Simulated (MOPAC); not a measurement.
# C4H6O (trans-Crotonaldehyde) at PM6-D3

Wanted: a geometry optimisation of C4H6O (trans-Crotonaldehyde). 

Program for the calculation: MOPAC 23.2.5.

5 further runs of the same task are left out: 2 that didn't finish, 3 set aside as unsound or not needed.

**What was measured.**

CRC Handbook of Chemistry and Physics quotes, for the gas at 298.15 K: heat of formation -24 kcal/mol.

The results are compared with them further down.

## Step 1: Starting point

C4H6O: 11 atoms, total charge 0, spin state singlet. As SMILES, `C/C=C/C=O`. All atoms were displaced at random from a relaxed shape. The run starts from this shape.

Bond lengths: C1–C2 1.470 Å, C2–C3 1.344 Å, C3–C4 1.465 Å, C4–O5 1.184 Å, C1–H6 1.076 Å, C1–H7 1.082 Å, C1–H8 1.082 Å, C2–H9 1.097 Å, C3–H10 1.062 Å, C4–H11 1.117 Å. Some angles: C1–C2–C3 124.4°, C2–C3–C4 121.7°, C3–C4–O5 124.4°, C1–C2–H9 117.2°, C3–C2–H9 118.3°, C2–C1–H6 110.8°, C2–C1–H7 110.6°, C2–C1–H8 111.7°, C2–C3–H10 120.7°, C4–C3–H10 117.6°.

## Step 2: A structure relaxation at PM6-D3

c4h6o.mop reads:

```
PM6-D3 BONDS CYCLES=300 GNORM=0.02 MULLIK DISP EF THREADS=1 AUX(PRECISION=6)
optimise of C4H6O

C -0.401782 1 0.395321 1 1.652179 1
C -0.034985 1 -0.313436 1 0.418147 1
C 0.104510 1 0.274320 1 -0.782138 1
C 0.491194 1 -0.487958 1 -1.972083 1
O 0.626024 1 -0.021195 1 -3.051780 1
H 0.310855 1 1.169835 1 1.875037 1
H -1.363817 1 0.879177 1 1.542689 1
H -0.466459 1 -0.277707 1 2.496770 1
H 0.123005 1 -1.396778 1 0.489189 1
H -0.039260 1 1.320428 1 -0.892846 1
H 0.623190 1 -1.583679 1 -1.801675 1
```

Command:

```sh
$ mopac c4h6o.mop
```

c4h6o.out:

```text
MOPAC v23.2.5
PM6-D3 CALCULATION RESULTS
[...]
 *  GNORM      - EXIT WHEN GRADIENT NORM DROPS BELOW 0.020
[...]
           Empirical Formula: C4 H6 O  =    11 atoms
      MOLECULAR POINT GROUP   :   Cs
[...]
 CYCLE:     1 TIME:   0.004 TIME LEFT:  2.00D  GRAD.:    92.922 HEAT: -22.07669
[...]
 CYCLE:    49 TIME:   0.004 TIME LEFT:  2.00D  GRAD.:     0.057 HEAT: -24.45952
[...]
     SCF FIELD WAS ACHIEVED
[...]
                              SUM =        -24.45952 KCAL/MOL = FINAL HEAT OF FORMATION
          TOTAL ENERGY            =       -862.18664 EV
          ELECTRONIC ENERGY       =      -2830.71321 EV
          CORE-CORE REPULSION     =       1968.52657 EV
          COSMO AREA              =        116.97 SQUARE ANGSTROMS
          COSMO VOLUME            =        100.42 CUBIC ANGSTROMS
          GRADIENT NORM           =          0.05718          =       0.01724 PER ATOM
          IONIZATION POTENTIAL    =         10.050262 EV
          HOMO LUMO ENERGIES (EV) =        -10.050 -0.349
          NO. OF FILLED LEVELS    =         14
          MOLECULAR WEIGHT        =         70.0908         POINT GROUP:  Cs
[...]
                             CARTESIAN COORDINATES
   1    C       -0.408498100     0.410653840     1.654079293
   2    C       -0.032734647    -0.343011091     0.427663467
   3    C        0.113694342     0.237710806    -0.769432324
   4    C        0.487968899    -0.514023787    -1.987829944
   5    O        0.625832748     0.029036140    -3.063983495
   6    H        0.319753986     1.207000135     1.876618673
   7    H       -1.384819742     0.907809967     1.537089413
   8    H       -0.473618462    -0.228487422     2.543925569
   9    H        0.118559767    -1.417626165     0.567214370
  10    H       -0.033948279     1.309140925    -0.924100532
  11    H        0.637193061    -1.601168822    -1.871874980
           Empirical Formula: C4 H6 O  =    11 atoms
[...]
              NET ATOMIC CHARGES AND DIPOLE CONTRIBUTIONS
  ATOM NO.   TYPE          CHARGE      No. of ELECS.   s-Pop       p-Pop
    1          C          -0.509634        4.5096     1.08235     3.42728
    2          C           0.053774        3.9462     1.11080     2.83542
    3          C          -0.425798        4.4258     1.13389     3.29191
    4          C           0.414339        3.5857     1.12190     2.46376
    5          O          -0.464205        6.4642     1.85371     4.61049
    6          H           0.178565        0.8214     0.82143
    7          H           0.178610        0.8214     0.82139
    8          H           0.164943        0.8351     0.83506
    9          H           0.128637        0.8714     0.87136
   10          H           0.193208        0.8068     0.80679
   11          H           0.087560        0.9124     0.91244
 DIPOLE           X         Y         Z       TOTAL
 POINT-CHG.    -0.645    -1.369     4.160     4.427
 HYBRID        -0.039     0.228     0.013     0.232
 SUM           -0.684    -1.141     4.173     4.380
[...]
 * JOB ENDED NORMALLY *
[...]
```

It took 0.12 s on 1 thread of Arm Neoverse V1, shared host.

Step by step:

```
step  energy from the first frame kept (eV)  largest force (eV/Å)
   0                                 0.0000                2.5652
   2                                -0.0498                2.0037
   4                                -0.0910                0.2843
   6                                -0.0937                0.4843
   8                                -0.0985                0.1039
  10                                -0.1007                0.0700
  12                                -0.1018                0.0756
  14                                -0.1027                0.0514
  16                                -0.1032                0.0353
  18                                -0.1033                0.0071
  20                                -0.1033                0.0028
  22                                -0.1033                0.0016
  24                                -0.1033                0.0012
  26                                -0.1033                0.0014
  28                                -0.1033                0.0027
  30                                -0.1033                0.0052
  32                                -0.1033                0.0015
  34                                -0.1033                0.0022
  36                                -0.1033                0.0040
  38                                -0.1033                0.0030
  40                                -0.1033                0.0031
  42                                -0.1033                0.0094
  44                                -0.1033                0.0026
  46                                -0.1033                0.0052
  48                                -0.1033                0.0018
```

After the run. Bond lengths: C1–C2 1.488 Å, C2–C3 1.339 Å, C3–C4 1.480 Å, C4–O5 1.213 Å, C1–H6 1.102 Å, C1–H7 1.102 Å, C1–H8 1.098 Å, C2–H9 1.094 Å, C3–H10 1.093 Å, C4–H11 1.103 Å. Some angles: C1–C2–C3 123.0°, C2–C3–C4 122.9°, C3–C4–O5 122.1°, C1–C2–H9 115.3°, C3–C2–H9 121.7°, C2–C1–H6 111.5°, C2–C1–H7 111.4°, C2–C1–H8 112.9°, C2–C3–H10 122.5°, C4–C3–H10 114.6°.

## Step 3: What came out

Level: PM6-D3.

```
               quantity           value
total energy at the end    -31.68477 Eh
          dipole moment          4.38 D
            HOMO energy       -10.05 eV
            LUMO energy        -0.35 eV
          HOMO–LUMO gap         9.70 eV
      dispersion energy    -6.77 kJ/mol
      heat of formation  -24.5 kcal/mol
```

At the final geometry: Bond lengths: C1–C2 1.488 Å, C2–C3 1.339 Å, C3–C4 1.480 Å, C4–O5 1.213 Å, C1–H6 1.102 Å, C1–H7 1.102 Å, C1–H8 1.098 Å, C2–H9 1.094 Å, C3–H10 1.093 Å, C4–H11 1.103 Å. Some angles: C1–C2–C3 123.0°, C2–C3–C4 122.9°, C3–C4–O5 122.1°, C1–C2–H9 115.3°, C3–C2–H9 121.7°, C2–C1–H6 111.5°, C2–C1–H7 111.4°, C2–C1–H8 112.9°, C2–C3–H10 122.5°, C4–C3–H10 114.6°. The optimisation took 48 steps and changed the energy by -0.103 eV. The measured heat of formation at 298 K is -24.0 kcal/mol (CRC Handbook of Chemistry and Physics); the method is off by -0.4 kcal/mol.
